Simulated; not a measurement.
**SiN₂H+ (quintet): one geometry, many settings**

What do other methods and options give for SiN₂H+ (quintet) at this geometry, and how long do they take?

Computed with an electronic-structure code, Gaussian basis. Level: the settings change from run to run.

25 further runs of the same task are left out: 5 for a known fault of the program, 8 that didn't finish, 12 set aside as unsound or not needed. Runs told in other sessions of the task aren't counted.

### 1 The system

The geometry is a PBE0/def2-TZVP stationary point (not a proven minimum) of the parent state, kept for this charge and spin.

4 atoms, charge 1, spin multiplicity 5.

Atoms are counted from 1 here; the program's logs count them from 0.

Bond lengths: N1–Si2 1.595 Å, N1–H4 1.005 Å, Si2–N3 1.809 Å. Angles: Si2–N1–H4 144.7°, N1–Si2–N3 105.3°.

### 2 NEVPT2(6,7)/6-31G

Contents of in.yaml:

```yaml
crystal:
  periodic: [false, false, false]
  atoms:
    - {symbol: N, position_ang: [0.000000, -0.484969, 1.254083]}
    - {symbol: Si, position_ang: [0.000000, 0.524235, 0.018749]}
    - {symbol: N, position_ang: [0.000000, -0.526367, -1.454098]}
    - {symbol: H, position_ang: [0.000000, -0.553520, 2.257049]}
basis:
  gaussian: {orbitals: 6-31G}
total_charge: 1
magnetization: {spin_polarized: false, initial_magnetization: 4}
correlation: {method: sc_nevpt2, electrons: outside_noble_gas, active_space: {window: {electrons: 6, orbitals: 7}}}
scf: {lower_state_search: off}
```

Launch:

```console
dft run in.yaml --threads 1 --pin off --events-out ev --progress --plain --max-ram 2393MiB
```

Standard output:

```text
Functional definition: HF
  name "HF"
  cite "Fock, Z. Phys. 61, 126 (1930) doi:10.1007/BF01340294"
  parent pbe
  exchange = exact_x
  correlation = 0
these checks for a lower state are left out or cut short: stability, starts, cluster_reference, orbital_swaps, neighbouring_geometries, increment
436 factors; integrals over basis functions are off by at most 2.6e-4 eV
mean field evaluation 1: about -10816.8774 eV, gradient 5.0e1 eV
mean field evaluation 2: about -10816.9547 eV, gradient 5.0e1 eV
mean field evaluation 4: about -10822.5524 eV, gradient 2.3e1 eV
mean field evaluation 8: about -10826.3599 eV, gradient 1.2e0 eV
mean field evaluation 16: about -10826.3973 eV, gradient 2.9e-6 eV
mean field -10826.39730099 eV, -397.8627624157 hartree, gradient 1.6e-6 eV, S^2 6.000000; 0 other end points of the search recorded, 0 dependent functions left out
reference -10826.39730099 eV, -397.8627624157 hartree; 16, 12 occupied and 17, 21 virtual orbitals, 436 factors
state -10827.17927265 eV, -397.8914993443 hartree
state -10827.17927265 eV, -397.8914993443 hartree; corrected -10830.93479436 eV, -398.0295122215 hartree
Total energy: -10830.93479436 eV, -398.0295122215 hartree
Checks for a lower state left out: stability, starts, cluster_reference, orbital_swaps, neighbouring_geometries, increment
```

Run time: 0.51 s. Hardware: 1 thread of Arm Neoverse V1, shared host.

From the report: 72 determinants; active occupations 1.96, 1.00, 1.00, 1.00, 0.99, 0.04, 0.01.

### 3 MP2 on UHF/cc-pVDZ

Contents of in.yaml:

```yaml
crystal:
  periodic: [false, false, false]
  atoms:
    - {symbol: N, position_ang: [0.000000, -0.484969, 1.254083]}
    - {symbol: Si, position_ang: [0.000000, 0.524235, 0.018749]}
    - {symbol: N, position_ang: [0.000000, -0.526367, -1.454098]}
    - {symbol: H, position_ang: [0.000000, -0.553520, 2.257049]}
basis:
  gaussian: {orbitals: cc-pVDZ}
total_charge: 1
magnetization: {spin_polarized: true, initial_magnetization: 4}
correlation: {method: mp2, electrons: outside_noble_gas}
accuracy: high
output: {forces: true}
```

Launched as before.

Standard output, shortened:

```text
Functional definition: HF
  name "HF"
  cite "Fock, Z. Phys. 61, 126 (1930) doi:10.1007/BF01340294"
  parent pbe
[...]
1091 factors; integrals over basis functions are off by at most 3.6e-9 eV
[...]
mean field -10829.56879772 eV, -397.9793127710 hartree, gradient 3.0e-8 eV, S^2 6.069580; 11 other end points of the search recorded, 0 dependent functions left out
7 core orbitals not correlated: weight in the atoms' cores, before any rotation towards them, 1.000 or more for the frozen orbitals, at most 0.000 for the correlated occupied ones
reference -10829.56879772 eV, -397.9793127710 hartree; 9, 5 occupied and 35, 39 virtual orbitals, 1091 factors
second order -7.48813803 eV of doubles, -0.00000000 eV of singles
[...]
WARN: the results are in doubt because the forces break the atoms' symmetry
Total energy: -10837.05693576 eV, -398.2544967681 hartree
Atom 0 at     0.000000    -0.484969     1.254083 Å, force    -0.441737    -2.428004     2.867662 eV/Å
Atom 1 at     0.000000     0.524235     0.018749 Å, force     0.025476     3.413389    -2.600335 eV/Å
Atom 2 at     0.000000    -0.526367    -1.454098 Å, force     0.104017    -0.691260    -1.240079 eV/Å
Atom 3 at     0.000000    -0.553520     2.257049 Å, force     0.312243    -0.294125     0.972752 eV/Å
Dipole moment:     0.029091     0.342531     0.502101 e Å
In doubt: the forces break the atoms' symmetry
```

Wall time 6 s (1 thread of Arm Neoverse V1, shared host).

From the report: ⟨S²⟩ of the determinant 6.070 (pure quintet: 6.00). The program marks this result as in doubt; its last lines say why.

### 4 HF (ROHF)/cc-pVDZ

in.yaml: that of step 3 with these lines changed.

```diff
@@ -10,5 +10,4 @@
 total_charge: 1
-magnetization: {spin_polarized: true, initial_magnetization: 4}
-correlation: {method: mp2, electrons: outside_noble_gas}
-accuracy: high
-output: {forces: true}
+magnetization: {spin_polarized: false, initial_magnetization: 4}
+hamiltonian: {xc: hf}
+output: {orbitals: {seedname: orbitals}}
```

Launched as before.

Standard output, shortened:

```text
Functional definition: HF
  name "HF"
  cite "Fock, Z. Phys. 61, 126 (1930) doi:10.1007/BF01340294"
  parent pbe
[...]
501 factors; integrals over basis functions are off by at most 1.3e-3 eV
[...]
mean field -10829.10362773 eV, -397.9622180890 hartree, gradient 7.2e-6 eV, S^2 6.000000; 4 other end points of the search recorded, 0 dependent functions left out
reference -10829.10362773 eV, -397.9622180890 hartree; 16, 12 occupied and 35, 39 virtual orbitals, 501 factors
Total energy: -10829.10362773 eV, -397.9622180890 hartree
```

Run time: 1.8 s. Hardware: 1 thread of Arm Neoverse V1, shared host.

### 5 MP2 on UHF/cc-pVDZ

in.yaml: that of step 4 with these lines changed.

```diff
@@ -8,6 +8,6 @@
 basis:
-  gaussian: {orbitals: cc-pVDZ}
+  gaussian: {orbitals: cc-pVDZ, point_charges: [{charge: 0.50, position_ang: [4.297, -0.608, -0.425]}]}
 total_charge: 1
-magnetization: {spin_polarized: false, initial_magnetization: 4}
-hamiltonian: {xc: hf}
-output: {orbitals: {seedname: orbitals}}
+magnetization: {spin_polarized: true, initial_magnetization: 4}
+correlation: {method: mp2, electrons: valence}
+scf: {lower_state_search: off}
```

The command is unchanged.

Standard output, shortened:

```text
Functional definition: HF
  name "HF"
  cite "Fock, Z. Phys. 61, 126 (1930) doi:10.1007/BF01340294"
  parent pbe
[...]
501 factors; integrals over basis functions are off by at most 1.3e-3 eV
[...]
mean field -10828.01699460 eV, -397.9222850581 hartree, gradient 2.0e-6 eV, S^2 6.077642; 0 other end points of the search recorded, 0 dependent functions left out
7 core orbitals not correlated: weight in the atoms' cores, before any rotation towards them, 1.000 or more for the frozen orbitals, at most 0.000 for the correlated occupied ones
reference -10828.01699460 eV, -397.9222850581 hartree; 9, 5 occupied and 35, 39 virtual orbitals, 501 factors
second order -7.49106381 eV of doubles, -0.00000000 eV of singles
Total energy: -10835.50805841 eV, -398.1975765756 hartree
Checks for a lower state left out: stability, starts, cluster_reference, orbital_swaps, neighbouring_geometries, increment
```

Wall time 0.45 s (1 thread of Arm Neoverse V1, shared host).

From the report: ⟨S²⟩ of the determinant 6.078 (pure quintet: 6.00).

### 6 CISDT/STO-3G

Contents of in.yaml:

```yaml
crystal:
  periodic: [false, false, false]
  atoms:
    - {symbol: N, position_ang: [0.000000, -0.484969, 1.254083]}
    - {symbol: Si, position_ang: [0.000000, 0.524235, 0.018749]}
    - {symbol: N, position_ang: [0.000000, -0.526367, -1.454098]}
    - {symbol: H, position_ang: [0.000000, -0.553520, 2.257049]}
basis:
  gaussian: {orbitals: STO-3G}
total_charge: 1
magnetization: {spin_polarized: false, initial_magnetization: 4}
correlation: {active_space: {ras: {orbitals: [5, 4, 4], electrons: 14, max_holes: 3, max_particles: 3}, fixed_orbitals: true}}
```

Same command.

Standard output:

```text
Functional definition: HF
  name "HF"
  cite "Fock, Z. Phys. 61, 126 (1930) doi:10.1007/BF01340294"
  parent pbe
  exchange = exact_x
  correlation = 0
239 factors; integrals over basis functions are off by at most 2.2e-5 eV
mean field evaluation 1: about -10701.4379 eV, gradient 1.6e1 eV
mean field evaluation 2: about -10701.4727 eV, gradient 1.6e1 eV
mean field evaluation 4: about -10702.9731 eV, gradient 1.6e0 eV
mean field evaluation 8: about -10703.0102 eV, gradient 2.2e-1 eV
mean field evaluation 16: about -10703.0204 eV, gradient 1.5e-6 eV
mean field evaluation 32: about -10703.0153 eV, gradient 2.5e-1 eV
mean field evaluation 64: about -10703.0204 eV, gradient 5.2e-3 eV
mean field evaluation 96: about -10703.0202 eV, gradient 1.0e-1 eV
mean field -10703.38225855 eV, -393.3420429886 hartree, gradient 2.6e-6 eV, S^2 6.000000; 9 other end points of the search recorded, 0 dependent functions left out
reference -10703.38225855 eV, -393.3420429886 hartree; 16, 12 occupied and 4, 8 virtual orbitals, 239 factors
state -10706.55457649 eV, -393.4586235226 hartree
Total energy: -10706.55457649 eV, -393.4586235226 hartree
```

Wall time 1.7 s (1 thread of Arm Neoverse V1, shared host).

From the report: 44,658 determinants.

### 7 NEVPT4(SD)(6,5)/STO-3G

in.yaml: that of step 6 with these lines changed.

```diff
@@ -11,2 +11,4 @@
 magnetization: {spin_polarized: false, initial_magnetization: 4}
-correlation: {active_space: {ras: {orbitals: [5, 4, 4], electrons: 14, max_holes: 3, max_particles: 3}, fixed_orbitals: true}}
+hamiltonian: {pseudopotentials: {relativity: scalar}}
+correlation: {method: fic_nevpt4_sd, electrons: all, active_space: {window: {electrons: 6, orbitals: 5}}}
+scf: {lower_state_search: off}
```

The command is unchanged.

Standard output, shortened:

```text
Functional definition: HF
  name "HF"
  cite "Fock, Z. Phys. 61, 126 (1930) doi:10.1007/BF01340294"
  parent pbe
[...]
239 factors; integrals over basis functions are off by at most 2.2e-5 eV
[...]
mean field -10716.84399885 eV, -393.8367528201 hartree, gradient 3.9e-6 eV, S^2 6.000000; 0 other end points of the search recorded, 0 dependent functions left out
reference -10716.84399885 eV, -393.8367528201 hartree; 16, 12 occupied and 4, 8 virtual orbitals, 239 factors
state -10717.20877175 eV, -393.8501579768 hartree
state -10717.20877175 eV, -393.8501579768 hartree; corrected -10720.09862108 eV, -393.9563579810 hartree
WARN: 1 active orbitals are nearly empty or full. The corrections depend on them more than the energy does, and are more stable in an active space without them
Total energy: -10720.09862108 eV, -393.9563579810 hartree
Relativity: scalar
Checks for a lower state left out: stability, starts, cluster_reference, orbital_swaps, neighbouring_geometries, increment
```

It took 0.69 s on 1 thread of Arm Neoverse V1, shared host.

From the report: 2 determinants; active occupations 2.00, 1.00, 1.00, 1.00, 1.00. The report marks this result as in doubt.

### 8 BCCD(T) on UHF/STO-3G

Contents of in.yaml:

```yaml
crystal:
  periodic: [false, false, false]
  atoms:
    - {symbol: N, position_ang: [0.000000, -0.484969, 1.254083]}
    - {symbol: Si, position_ang: [0.000000, 0.524235, 0.018749]}
    - {symbol: N, position_ang: [0.000000, -0.526367, -1.454098]}
    - {symbol: H, position_ang: [0.000000, -0.553520, 2.257049]}
basis:
  gaussian: {orbitals: STO-3G}
total_charge: 1
magnetization: {spin_polarized: true, initial_magnetization: 4}
correlation: {method: bccd_t, electrons: all, diis_vectors: 12}
scf: {omitted_lower_state_checks: [cluster_reference]}
output: {forces: true}
```

Launched as before.

Standard output, shortened:

```text
Functional definition: HF
  name "HF"
  cite "Fock, Z. Phys. 61, 126 (1930) doi:10.1007/BF01340294"
  parent pbe
[...]
239 factors; integrals over basis functions are off by at most 2.2e-5 eV
[...]
mean field -10703.71993154 eV, -393.3544522421 hartree, gradient 1.8e-6 eV, S^2 6.125508; 10 other end points of the search recorded, 0 dependent functions left out
reference -10703.71993154 eV, -393.3544522421 hartree; 16, 12 occupied and 4, 8 virtual orbitals, 239 factors
second order -1.98852395 eV of doubles, -0.00000000 eV of singles
cycle   1  -2.38309239 eV  change   -3.9e-1 eV  update   8.9e-2
[...]
cycle  24  -2.82001464 eV  change    2.1e-7 eV  update   8.5e-8
perturbative correction -0.14256706 eV, -0.0052392428 hartree
[...]
Total energy: -10706.68251324 eV, -393.4633251116 hartree
Atom 0 at     0.000000    -0.484969     1.254083 Å, force    -0.000000    -2.661658     0.100167 eV/Å
Atom 1 at     0.000000     0.524235     0.018749 Å, force    -0.000000     5.485596    -0.613052 eV/Å
Atom 2 at     0.000000    -0.526367    -1.454098 Å, force    -0.000000    -2.394147    -2.576982 eV/Å
Atom 3 at     0.000000    -0.553520     2.257049 Å, force    -0.000000    -0.429791     3.089866 eV/Å
Dipole moment:    -0.000000     0.071891     0.283385 e Å
Checks for a lower state left out: cluster_reference
```

It took 2.2 s on 1 thread of Arm Neoverse V1, shared host.

From the report: ⟨S²⟩ of the determinant 6.126 (pure quintet: 6.00); correlation -2.9626 eV; largest double amplitude 0.12.

### 9 CCSD(T) on ROHF/6-31G*

Contents of in.yaml:

```yaml
crystal:
  periodic: [false, false, false]
  atoms:
    - {symbol: N, position_ang: [0.000000, -0.484969, 1.254083]}
    - {symbol: Si, position_ang: [0.000000, 0.524235, 0.018749]}
    - {symbol: N, position_ang: [0.000000, -0.526367, -1.454098]}
    - {symbol: H, position_ang: [0.000000, -0.553520, 2.257049]}
basis:
  gaussian: {orbitals: "6-31G*"}
total_charge: 1
magnetization: {spin_polarized: false, initial_magnetization: 4}
correlation: {method: ccsd_t, electrons: outside_noble_gas}
accuracy: high
scf: {omitted_lower_state_checks: [cluster_reference]}
```

The command is unchanged.

Standard output, shortened:

```text
Functional definition: HF
  name "HF"
  cite "Fock, Z. Phys. 61, 126 (1930) doi:10.1007/BF01340294"
  parent pbe
[...]
1020 factors; integrals over basis functions are off by at most 3.8e-9 eV
[...]
mean field -10828.52936512 eV, -397.9411143273 hartree, gradient 3.2e-8 eV, S^2 6.000000; 16 other end points of the search recorded, 0 dependent functions left out
7 core orbitals not correlated: weight in the atoms' cores, before any rotation towards them, 1.000 or more for the frozen orbitals, at most 0.000 for the correlated occupied ones
reference -10828.52936512 eV, -397.9411143273 hartree; 9, 5 occupied and 35, 39 virtual orbitals, 1020 factors
second order -7.65967326 eV of doubles, -0.22830904 eV of singles
cycle   1  -8.57179854 eV  change   -6.8e-1 eV  update   9.1e-2
[...]
cycle  48  -9.02270062 eV  change   4.8e-10 eV  update   1.0e-9
perturbative correction -0.27426692 eV, -0.0100791235 hartree
Total energy: -10837.82633267 eV, -398.2827715829 hartree
Checks for a lower state left out: cluster_reference
```

Run time: 12 s. Hardware: 1 thread of Arm Neoverse V1, shared host.

From the report: correlation -9.2970 eV; T1 0.069; largest double amplitude 0.04.

### 10 MP2 on ROHF/cc-pVDZ

in.yaml: that of step 9 with these lines changed.

```diff
@@ -8,7 +8,6 @@
 basis:
-  gaussian: {orbitals: "6-31G*"}
+  gaussian: {orbitals: cc-pVDZ}
 total_charge: 1
 magnetization: {spin_polarized: false, initial_magnetization: 4}
-correlation: {method: ccsd_t, electrons: outside_noble_gas}
+correlation: {method: mp2, electrons: valence}
 accuracy: high
-scf: {omitted_lower_state_checks: [cluster_reference]}
```

Same command.

Standard output, shortened:

```text
Functional definition: HF
  name "HF"
  cite "Fock, Z. Phys. 61, 126 (1930) doi:10.1007/BF01340294"
  parent pbe
[...]
1091 factors; integrals over basis functions are off by at most 3.6e-9 eV
[...]
mean field -10829.10376894 eV, -397.9622232783 hartree, gradient 3.1e-8 eV, S^2 6.000000; 16 other end points of the search recorded, 0 dependent functions left out
[...]
7 core orbitals not correlated: weight in the atoms' cores, before any rotation towards them, 1.000 or more for the frozen orbitals, at most 0.000 for the correlated occupied ones
reference -10829.10376894 eV, -397.9622232783 hartree; 9, 5 occupied and 35, 39 virtual orbitals, 1091 factors
second order -7.74294187 eV of doubles, -0.22986939 eV of singles
Total energy: -10837.07658021 eV, -398.2552186882 hartree
```

Wall time 8.5 s (1 thread of Arm Neoverse V1, shared host).

### 11 All runs side by side

 † marks a result that the program doubts.

```tsv
level	correlated	functions	energy (eV)	time
NEVPT2(6,7)/6-31G	outside noble gas	33	-10830.9348	0.51 s
MP2 on UHF/cc-pVDZ †	outside noble gas	51	-10837.0569	6 s
HF (ROHF)/cc-pVDZ		51	-10829.1036	1.8 s
MP2 on UHF/cc-pVDZ (beside a point charge)	valence	51	-10835.5081	0.45 s
CISDT/STO-3G	outside noble gas	20	-10706.5546	1.7 s
NEVPT4(SD)(6,5)/STO-3G (relativity set) †	all	20	-10720.0986	0.69 s
BCCD(T) on UHF/STO-3G	all	20	-10706.6825	2.2 s
CCSD(T) on ROHF/6-31G*	outside noble gas	51	-10837.8263	12 s
MP2 on ROHF/cc-pVDZ	valence	51	-10837.0766	8.5 s
```

### 12 Outcome

| quantity | value |
| --- | --- |
| runs | 9 |
| quickest | MP2 on UHF/cc-pVDZ (beside a point charge), 0.45 s |
| slowest | CCSD(T) on ROHF/6-31G*, 12 s |

Total energies in different bases, with other cores or another treatment of relativity can't be set against each other. CCSD(T) on ROHF/6-31G* took 27 times as long as MP2 on UHF/cc-pVDZ (beside a point charge); the jobs differ in more than the method.
